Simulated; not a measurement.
# AlNH3 (quartet): PBE, r2SCAN, B97M-V over a scan of the distance Al1–H4 along a hydrogen transfer, cc-pVDZ, part 2 of 3

Gaussian basis; cc-pVDZ, all electrons in the functionals. Earlier steps stand in the parts before.

**13. r2SCAN, 1.685 Å**

Contents of in.yaml:

```yaml
crystal:
  periodic: [false, false, false]
  atoms:
    - {symbol: Al, position_ang: [-1.059169, 0.000000, 0.000000]}
    - {symbol: H, position_ang: [-1.852092, 1.373384, 0.000000]}
    - {symbol: H, position_ang: [-1.852092, -1.373384, 0.000000]}
    - {symbol: H, position_ang: [0.625831, 0.000000, 0.000000]}
    - {symbol: N, position_ang: [2.261831, 0.000000, 0.000000]}
basis:
  gaussian: {orbitals: cc-pVDZ}
magnetization: {spin_polarized: true, initial_magnetization: 3}
hamiltonian: {xc: {name: r2SCAN}}
```

Launch:

```console
$ dft run in.yaml --threads 1 --pin off --events-out ev --progress --plain --max-ram 2393MiB
```

The log of the run (excerpt; [...] marks lines left out):

```text
Functional definition: r2SCAN
  name "r2SCAN"
  cite "Furness, Kaplan, Ning, Perdew & Sun, J. Phys. Chem. Lett. 11, 8208 (2020) doi:10.1021/acs.jpclett.0c02405"
  cite "Furness, Kaplan, Ning, Perdew & Sun, J. Phys. Chem. Lett. 11, 9248 (2020) doi:10.1021/acs.jpclett.0c03077"
  parent r2scan
[...]
625 factors; their error is unknown
[...]
mean field -8128.42385413 eV, -298.7140669958 hartree, gradient 4.2e-5 eV, S^2 3.759997; 0 other end points of the search recorded, 0 dependent functions left out
reference -8128.42386827 eV, -298.7140675152 hartree; 13, 10 occupied and 34, 37 virtual orbitals, 625 factors
Total energy: -8128.42386827 eV, -298.7140675152 hartree
```

It took 2.9 s on 1 thread of Arm Neoverse V2, shared host.

From the report: ⟨S²⟩ of the determinant 3.760 (pure quartet: 3.75).

From 1.586 Å: +0.028 eV.

**14. r2SCAN, 1.784 Å**

Contents of in.yaml:

```yaml
crystal:
  periodic: [false, false, false]
  atoms:
    - {symbol: Al, position_ang: [-1.061436, 0.000000, 0.000000]}
    - {symbol: H, position_ang: [-1.854360, 1.373384, 0.000000]}
    - {symbol: H, position_ang: [-1.854360, -1.373384, 0.000000]}
    - {symbol: H, position_ang: [0.722564, 0.000000, 0.000000]}
    - {symbol: N, position_ang: [2.259564, 0.000000, 0.000000]}
basis:
  gaussian: {orbitals: cc-pVDZ}
magnetization: {spin_polarized: true, initial_magnetization: 3}
hamiltonian: {xc: {name: r2SCAN}}
output: {forces: true}
```

The command is unchanged.

The log of the run:

```text
Functional definition: r2SCAN
  name "r2SCAN"
  cite "Furness, Kaplan, Ning, Perdew & Sun, J. Phys. Chem. Lett. 11, 8208 (2020) doi:10.1021/acs.jpclett.0c02405"
  cite "Furness, Kaplan, Ning, Perdew & Sun, J. Phys. Chem. Lett. 11, 9248 (2020) doi:10.1021/acs.jpclett.0c03077"
  parent r2scan
  parameter k0 = 0.174
  parameter k1 = 0.065
  parameter a1 = 4.9479
  exchange = r2scan_x(k0 = k0, k1 = k1, a1 = a1)
  correlation = r2scan_c
625 factors; their error is unknown
mean field evaluation 1: about -8127.4944 eV, gradient 1.1e1 eV
mean field evaluation 2: about -8127.6432 eV, gradient 1.1e1 eV
mean field evaluation 4: about -8128.3871 eV, gradient 5.5e-1 eV
mean field evaluation 8: about -8128.3584 eV, gradient 6.8e-2 eV
mean field evaluation 16: about -8128.3585 eV, gradient 4.0e-5 eV
mean field -8128.35847449 eV, -298.7116643381 hartree, gradient 4.0e-5 eV, S^2 3.764010; 0 other end points of the search recorded, 0 dependent functions left out
the calculation of the forces begins
reference -8128.35848867 eV, -298.7116648594 hartree; 13, 10 occupied and 34, 37 virtual orbitals, 625 factors
Total energy: -8128.35848867 eV, -298.7116648594 hartree
Atom 0 at    -1.061436     0.000000     0.000000 Å, force     0.656611     0.000000    -0.000000 eV/Å
Atom 1 at    -1.854360     1.373384     0.000000 Å, force    -0.056603     0.133582     0.000000 eV/Å
Atom 2 at    -1.854360    -1.373384     0.000000 Å, force    -0.056603    -0.133582     0.000000 eV/Å
Atom 3 at     0.722564     0.000000     0.000000 Å, force    -0.647513    -0.000000    -0.000000 eV/Å
Atom 4 at     2.259564     0.000000     0.000000 Å, force     0.104107     0.000000     0.000000 eV/Å
Dipole moment:    -0.190604    -0.000000     0.000000 e Å
```

Wall time 3.2 s (1 thread of Arm Neoverse V2, shared host).

From the report: ⟨S²⟩ of the determinant 3.764 (pure quartet: 3.75).

From 1.586 Å: +0.093 eV.

**15. r2SCAN, 1.884 Å**

Contents of in.yaml:

```yaml
crystal:
  periodic: [false, false, false]
  atoms:
    - {symbol: Al, position_ang: [-1.063726, 0.000000, 0.000000]}
    - {symbol: H, position_ang: [-1.856650, 1.373384, 0.000000]}
    - {symbol: H, position_ang: [-1.856650, -1.373384, 0.000000]}
    - {symbol: H, position_ang: [0.820274, 0.000000, 0.000000]}
    - {symbol: N, position_ang: [2.257274, 0.000000, 0.000000]}
basis:
  gaussian: {orbitals: cc-pVDZ}
magnetization: {spin_polarized: true, initial_magnetization: 3}
hamiltonian: {xc: {name: r2SCAN}}
```

Launched as before.

The log of the run (excerpt; [...] marks lines left out):

```text
Functional definition: r2SCAN
  name "r2SCAN"
  cite "Furness, Kaplan, Ning, Perdew & Sun, J. Phys. Chem. Lett. 11, 8208 (2020) doi:10.1021/acs.jpclett.0c02405"
  cite "Furness, Kaplan, Ning, Perdew & Sun, J. Phys. Chem. Lett. 11, 9248 (2020) doi:10.1021/acs.jpclett.0c03077"
  parent r2scan
[...]
625 factors; their error is unknown
[...]
mean field -8128.31413324 eV, -298.7100348275 hartree, gradient 3.7e-5 eV, S^2 3.767880; 0 other end points of the search recorded, 0 dependent functions left out
reference -8128.31414753 eV, -298.7100353524 hartree; 13, 10 occupied and 34, 37 virtual orbitals, 625 factors
Total energy: -8128.31414753 eV, -298.7100353524 hartree
```

It took 2.9 s on 1 thread of Arm Neoverse V2, shared host.

From the report: ⟨S²⟩ of the determinant 3.768 (pure quartet: 3.75).

From 1.586 Å: +0.138 eV.

**16. r2SCAN, 1.983 Å**

Contents of in.yaml:

```yaml
crystal:
  periodic: [false, false, false]
  atoms:
    - {symbol: Al, position_ang: [-1.065993, 0.000000, 0.000000]}
    - {symbol: H, position_ang: [-1.858917, 1.373384, 0.000000]}
    - {symbol: H, position_ang: [-1.858917, -1.373384, 0.000000]}
    - {symbol: H, position_ang: [0.917007, 0.000000, 0.000000]}
    - {symbol: N, position_ang: [2.255007, 0.000000, 0.000000]}
basis:
  gaussian: {orbitals: cc-pVDZ}
magnetization: {spin_polarized: true, initial_magnetization: 3}
hamiltonian: {xc: {name: r2SCAN}}
output: {forces: true}
```

The command is unchanged.

The log of the run:

```text
Functional definition: r2SCAN
  name "r2SCAN"
  cite "Furness, Kaplan, Ning, Perdew & Sun, J. Phys. Chem. Lett. 11, 8208 (2020) doi:10.1021/acs.jpclett.0c02405"
  cite "Furness, Kaplan, Ning, Perdew & Sun, J. Phys. Chem. Lett. 11, 9248 (2020) doi:10.1021/acs.jpclett.0c03077"
  parent r2scan
  parameter k0 = 0.174
  parameter k1 = 0.065
  parameter a1 = 4.9479
  exchange = r2scan_x(k0 = k0, k1 = k1, a1 = a1)
  correlation = r2scan_c
625 factors; their error is unknown
mean field evaluation 1: about -8127.2988 eV, gradient 1.2e1 eV
mean field evaluation 2: about -8126.9165 eV, gradient 1.5e1 eV
mean field evaluation 4: about -8128.3630 eV, gradient 6.3e-1 eV
mean field evaluation 8: about -8128.3367 eV, gradient 2.2e-2 eV
mean field -8128.33669607 eV, -298.7108639962 hartree, gradient 6.1e-5 eV, S^2 3.768857; 0 other end points of the search recorded, 0 dependent functions left out
the calculation of the forces begins
reference -8128.33671045 eV, -298.7108645245 hartree; 13, 10 occupied and 34, 37 virtual orbitals, 625 factors
Total energy: -8128.33671045 eV, -298.7108645245 hartree
Atom 0 at    -1.065993     0.000000     0.000000 Å, force     0.532861    -0.000000    -0.000000 eV/Å
Atom 1 at    -1.858917     1.373384     0.000000 Å, force    -0.098379     0.175914     0.000000 eV/Å
Atom 2 at    -1.858917    -1.373384     0.000000 Å, force    -0.098379    -0.175914     0.000000 eV/Å
Atom 3 at     0.917007     0.000000     0.000000 Å, force     0.622486    -0.000000     0.000000 eV/Å
Atom 4 at     2.255007     0.000000     0.000000 Å, force    -0.958588     0.000000     0.000000 eV/Å
Dipole moment:    -0.218425     0.000000     0.000000 e Å
```

Wall time 2.9 s (1 thread of Arm Neoverse V2, shared host).

From the report: ⟨S²⟩ of the determinant 3.769 (pure quartet: 3.75).

From 1.586 Å: +0.115 eV.

**17. r2SCAN, 2.082 Å**

Contents of in.yaml:

```yaml
crystal:
  periodic: [false, false, false]
  atoms:
    - {symbol: Al, position_ang: [-1.068260, 0.000000, 0.000000]}
    - {symbol: H, position_ang: [-1.861184, 1.373384, 0.000000]}
    - {symbol: H, position_ang: [-1.861184, -1.373384, 0.000000]}
    - {symbol: H, position_ang: [1.013740, 0.000000, 0.000000]}
    - {symbol: N, position_ang: [2.252740, 0.000000, 0.000000]}
basis:
  gaussian: {orbitals: cc-pVDZ}
magnetization: {spin_polarized: true, initial_magnetization: 3}
hamiltonian: {xc: {name: r2SCAN}}
output: {forces: true}
```

Launched as before.

The log of the run:

```text
Functional definition: r2SCAN
  name "r2SCAN"
  cite "Furness, Kaplan, Ning, Perdew & Sun, J. Phys. Chem. Lett. 11, 8208 (2020) doi:10.1021/acs.jpclett.0c02405"
  cite "Furness, Kaplan, Ning, Perdew & Sun, J. Phys. Chem. Lett. 11, 9248 (2020) doi:10.1021/acs.jpclett.0c03077"
  parent r2scan
  parameter k0 = 0.174
  parameter k1 = 0.065
  parameter a1 = 4.9479
  exchange = r2scan_x(k0 = k0, k1 = k1, a1 = a1)
  correlation = r2scan_c
625 factors; their error is unknown
mean field evaluation 1: about -8127.3400 eV, gradient 1.3e1 eV
mean field evaluation 2: about -8127.0027 eV, gradient 1.5e1 eV
mean field evaluation 4: about -8128.4567 eV, gradient 5.6e-1 eV
mean field evaluation 8: about -8128.4292 eV, gradient 1.1e-1 eV
mean field evaluation 16: about -8128.4293 eV, gradient 3.1e-5 eV
mean field -8128.42931203 eV, -298.7142675698 hartree, gradient 3.1e-5 eV, S^2 3.766360; 0 other end points of the search recorded, 0 dependent functions left out
the calculation of the forces begins
reference -8128.42932648 eV, -298.7142681007 hartree; 13, 10 occupied and 34, 37 virtual orbitals, 625 factors
Total energy: -8128.42932648 eV, -298.7142681007 hartree
Atom 0 at    -1.068260     0.000000     0.000000 Å, force     0.283043    -0.000000    -0.000000 eV/Å
Atom 1 at    -1.861184     1.373384     0.000000 Å, force    -0.124795     0.196996     0.000000 eV/Å
Atom 2 at    -1.861184    -1.373384     0.000000 Å, force    -0.124795    -0.196996     0.000000 eV/Å
Atom 3 at     1.013740     0.000000     0.000000 Å, force     1.154813     0.000000    -0.000000 eV/Å
Atom 4 at     2.252740     0.000000     0.000000 Å, force    -1.188265    -0.000000     0.000000 eV/Å
Dipole moment:    -0.222267    -0.000000    -0.000000 e Å
```

Wall time 3 s (1 thread of Arm Neoverse V2, shared host).

From the report: ⟨S²⟩ of the determinant 3.766 (pure quartet: 3.75).

From 1.586 Å: +0.023 eV.

**18. r2SCAN, 2.182 Å**

Contents of in.yaml:

```yaml
crystal:
  periodic: [false, false, false]
  atoms:
    - {symbol: Al, position_ang: [-1.070551, 0.000000, 0.000000]}
    - {symbol: H, position_ang: [-1.863474, 1.373384, 0.000000]}
    - {symbol: H, position_ang: [-1.863474, -1.373384, 0.000000]}
    - {symbol: H, position_ang: [1.111449, 0.000000, 0.000000]}
    - {symbol: N, position_ang: [2.250449, 0.000000, 0.000000]}
basis:
  gaussian: {orbitals: cc-pVDZ}
magnetization: {spin_polarized: true, initial_magnetization: 3}
hamiltonian: {xc: {name: r2SCAN}}
```

The command is unchanged.

The log of the run (excerpt; [...] marks lines left out):

```text
Functional definition: r2SCAN
  name "r2SCAN"
  cite "Furness, Kaplan, Ning, Perdew & Sun, J. Phys. Chem. Lett. 11, 8208 (2020) doi:10.1021/acs.jpclett.0c02405"
  cite "Furness, Kaplan, Ning, Perdew & Sun, J. Phys. Chem. Lett. 11, 9248 (2020) doi:10.1021/acs.jpclett.0c03077"
  parent r2scan
[...]
625 factors; their error is unknown
[...]
mean field -8128.53611315 eV, -298.7181924384 hartree, gradient 2.1e-5 eV, S^2 3.762972; 0 other end points of the search recorded, 0 dependent functions left out
reference -8128.53612767 eV, -298.7181929722 hartree; 13, 10 occupied and 34, 37 virtual orbitals, 625 factors
Total energy: -8128.53612767 eV, -298.7181929722 hartree
```

It took 2.6 s on 1 thread of Arm Neoverse V2, shared host.

From the report: ⟨S²⟩ of the determinant 3.763 (pure quartet: 3.75).

From 1.586 Å: -0.084 eV.

**19. r2SCAN, 2.281 Å**

Contents of in.yaml:

```yaml
crystal:
  periodic: [false, false, false]
  atoms:
    - {symbol: Al, position_ang: [-1.072818, 0.000000, 0.000000]}
    - {symbol: H, position_ang: [-1.865742, 1.373384, 0.000000]}
    - {symbol: H, position_ang: [-1.865742, -1.373384, 0.000000]}
    - {symbol: H, position_ang: [1.208182, 0.000000, 0.000000]}
    - {symbol: N, position_ang: [2.248182, 0.000000, 0.000000]}
basis:
  gaussian: {orbitals: cc-pVDZ}
magnetization: {spin_polarized: true, initial_magnetization: 3}
hamiltonian: {xc: {name: r2SCAN}}
```

The command is unchanged.

The log of the run (excerpt; [...] marks lines left out):

```text
Functional definition: r2SCAN
  name "r2SCAN"
  cite "Furness, Kaplan, Ning, Perdew & Sun, J. Phys. Chem. Lett. 11, 8208 (2020) doi:10.1021/acs.jpclett.0c02405"
  cite "Furness, Kaplan, Ning, Perdew & Sun, J. Phys. Chem. Lett. 11, 9248 (2020) doi:10.1021/acs.jpclett.0c03077"
  parent r2scan
[...]
625 factors; their error is unknown
[...]
mean field -8128.52683720 eV, -298.7178515538 hartree, gradient 1.9e-5 eV, S^2 3.760641; 0 other end points of the search recorded, 0 dependent functions left out
reference -8128.52685179 eV, -298.7178520899 hartree; 13, 10 occupied and 34, 37 virtual orbitals, 625 factors
Total energy: -8128.52685179 eV, -298.7178520899 hartree
```

It took 2.7 s on 1 thread of Arm Neoverse V2, shared host.

From the report: ⟨S²⟩ of the determinant 3.761 (pure quartet: 3.75).

From 1.586 Å: -0.075 eV.

**20. B97M-V, 1.475 Å**

Contents of in.yaml:

```yaml
crystal:
  periodic: [false, false, false]
  atoms:
    - {symbol: Al, position_ang: [-1.054359, 0.000000, 0.000000]}
    - {symbol: H, position_ang: [-1.847283, 1.373384, 0.000000]}
    - {symbol: H, position_ang: [-1.847283, -1.373384, 0.000000]}
    - {symbol: H, position_ang: [0.420641, 0.000000, 0.000000]}
    - {symbol: N, position_ang: [2.266641, 0.000000, 0.000000]}
basis:
  gaussian: {orbitals: cc-pVDZ}
magnetization: {spin_polarized: true, initial_magnetization: 3}
hamiltonian: {xc: {name: B97M-V}}
```

Same command.

The log of the run (excerpt; [...] marks lines left out):

```text
Functional definition: B97M-V
  name "B97M-V"
  cite "Mardirossian & Head-Gordon, J. Chem. Phys. 142, 074111 (2015) doi:10.1063/1.4907719"
  cite "Becke, J. Chem. Phys. 107, 8554 (1997) doi:10.1063/1.475007"
  cite "Vydrov & Van Voorhis, J. Chem. Phys. 133, 244103 (2010) doi:10.1063/1.3521275"
  # Of w^i u^j: cxij and so on, Table III.
[...]
  gx(w, u) = cx00 + cx01*u + cx02*u^2 + (cx10 + cx11*u)*w
[...]
  gos(w, u) = cos00 + cos01*u + cos03*u^3 + cos10*w + cos32*w^3*u^2
[...]
      + integral(e_c_pw_mod_opposite_spin*gos(b97_w_opposite, b97_u_opposite)) + vv10(b, c)
625 factors; their error is unknown
[...]
mean field -8128.32512588 eV, -298.7104387996 hartree, gradient 3.7e-5 eV, S^2 3.755833; 0 other end points of the search recorded, 0 dependent functions left out
reference -8128.32518221 eV, -298.7104408696 hartree; 13, 10 occupied and 34, 37 virtual orbitals, 625 factors
Total energy: -8128.32518221 eV, -298.7104408696 hartree
```

It took 4.3 s on 1 thread of Arm Neoverse V2, shared host.

From the report: ⟨S²⟩ of the determinant 3.756 (pure quartet: 3.75).

**21. B97M-V, 1.586 Å**

Contents of in.yaml:

```yaml
crystal:
  periodic: [false, false, false]
  atoms:
    - {symbol: Al, position_ang: [-1.056898, 0.000000, 0.000000]}
    - {symbol: H, position_ang: [-1.849822, 1.373384, 0.000000]}
    - {symbol: H, position_ang: [-1.849822, -1.373384, 0.000000]}
    - {symbol: H, position_ang: [0.528950, 0.000000, 0.000000]}
    - {symbol: N, position_ang: [2.264102, 0.000000, 0.000000]}
basis:
  gaussian: {orbitals: cc-pVDZ}
magnetization: {spin_polarized: true, initial_magnetization: 3}
hamiltonian: {xc: {name: B97M-V}}
```

Launched as before.

The log of the run (excerpt; [...] marks lines left out):

```text
Functional definition: B97M-V
  name "B97M-V"
  cite "Mardirossian & Head-Gordon, J. Chem. Phys. 142, 074111 (2015) doi:10.1063/1.4907719"
  cite "Becke, J. Chem. Phys. 107, 8554 (1997) doi:10.1063/1.475007"
  cite "Vydrov & Van Voorhis, J. Chem. Phys. 133, 244103 (2010) doi:10.1063/1.3521275"
  # Of w^i u^j: cxij and so on, Table III.
[...]
  gx(w, u) = cx00 + cx01*u + cx02*u^2 + (cx10 + cx11*u)*w
[...]
  gos(w, u) = cos00 + cos01*u + cos03*u^3 + cos10*w + cos32*w^3*u^2
[...]
      + integral(e_c_pw_mod_opposite_spin*gos(b97_w_opposite, b97_u_opposite)) + vv10(b, c)
625 factors; their error is unknown
[...]
mean field -8128.38210256 eV, -298.7125326537 hartree, gradient 5.8e-5 eV, S^2 3.757126; 0 other end points of the search recorded, 0 dependent functions left out
reference -8128.38215908 eV, -298.7125347309 hartree; 13, 10 occupied and 34, 37 virtual orbitals, 625 factors
Total energy: -8128.38215908 eV, -298.7125347309 hartree
```

Run time: 4.2 s. Hardware: 1 thread of Arm Neoverse V2, shared host.

From the report: ⟨S²⟩ of the determinant 3.757 (pure quartet: 3.75).

**22. B97M-V, 1.685 Å**

Contents of in.yaml:

```yaml
crystal:
  periodic: [false, false, false]
  atoms:
    - {symbol: Al, position_ang: [-1.059169, 0.000000, 0.000000]}
    - {symbol: H, position_ang: [-1.852092, 1.373384, 0.000000]}
    - {symbol: H, position_ang: [-1.852092, -1.373384, 0.000000]}
    - {symbol: H, position_ang: [0.625831, 0.000000, 0.000000]}
    - {symbol: N, position_ang: [2.261831, 0.000000, 0.000000]}
basis:
  gaussian: {orbitals: cc-pVDZ}
magnetization: {spin_polarized: true, initial_magnetization: 3}
hamiltonian: {xc: {name: B97M-V}}
```

Launched as before.

The log of the run (excerpt; [...] marks lines left out):

```text
Functional definition: B97M-V
  name "B97M-V"
  cite "Mardirossian & Head-Gordon, J. Chem. Phys. 142, 074111 (2015) doi:10.1063/1.4907719"
  cite "Becke, J. Chem. Phys. 107, 8554 (1997) doi:10.1063/1.475007"
  cite "Vydrov & Van Voorhis, J. Chem. Phys. 133, 244103 (2010) doi:10.1063/1.3521275"
  # Of w^i u^j: cxij and so on, Table III.
[...]
  gx(w, u) = cx00 + cx01*u + cx02*u^2 + (cx10 + cx11*u)*w
[...]
  gos(w, u) = cos00 + cos01*u + cos03*u^3 + cos10*w + cos32*w^3*u^2
[...]
      + integral(e_c_pw_mod_opposite_spin*gos(b97_w_opposite, b97_u_opposite)) + vv10(b, c)
625 factors; their error is unknown
[...]
mean field -8128.32828193 eV, -298.7105547822 hartree, gradient 1.3e-5 eV, S^2 3.759316; 0 other end points of the search recorded, 0 dependent functions left out
reference -8128.32833876 eV, -298.7105568706 hartree; 13, 10 occupied and 34, 37 virtual orbitals, 625 factors
Total energy: -8128.32833876 eV, -298.7105568706 hartree
```

Run time: 4.8 s. Hardware: 1 thread of Arm Neoverse V2, shared host.

From the report: ⟨S²⟩ of the determinant 3.759 (pure quartet: 3.75).

From 1.586 Å: +0.054 eV.

[end of part 2 of 3]
